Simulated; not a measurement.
Problem. PdS₂ in space group Pbca (No. 61; Pd on 4a, S on 8c) is relaxed with plane-wave PAW r²SCAN. What lattice parameters of the conventional cell result?

Solution. a = 5.480 Å, b = 5.568 Å, c = 7.891 Å.

Problem. Give the free coordinates with the occupied sites.

Solution. In one choice of origin and axes:

| atom | site | symmetry | x | y | z |
|---|---|---|---|---|---|
| Pd | 4a | -1 | 0.0000 | 0.0000 | 0.0000 |
| S | 8c | 1 | 0.1048 | 0.1106 | 0.4214 |

Problem. Is it a metal or does it have a gap at this level?

Solution. A gap of 0.37 eV, indirect.

Measured, for comparison: gap (eV) 0.70 [indirect, bulk, cited; temperature not stated; as given in Two-dimensional noble-metal chalcogenides and phosphochalcogenides, Angew. Chem. Int. Ed. (2020), anie201914886, PMC7463173] against 0.37 (no spin–orbit coupling). The calculation is for a static lattice.

The first step of the workflow began from a Materials Project structure, measured or hypothetical; the Crystallography Open Database files this formula in space group No. 61, but the cells were not matched. Its standing as an ambient phase is unchecked. Symmetry was held in the r²SCAN relaxation; its stability against distortions is not shown here. No spin polarisation was allowed. A crystal of weakly bound layers computed without a dispersion correction: the cell and the soft elastic constants depend strongly on that. Scalar-relativistic: spin–orbit coupling is off unless named, which matters more the heavier the elements.

Potentials: the later of the program's two PAW sets.
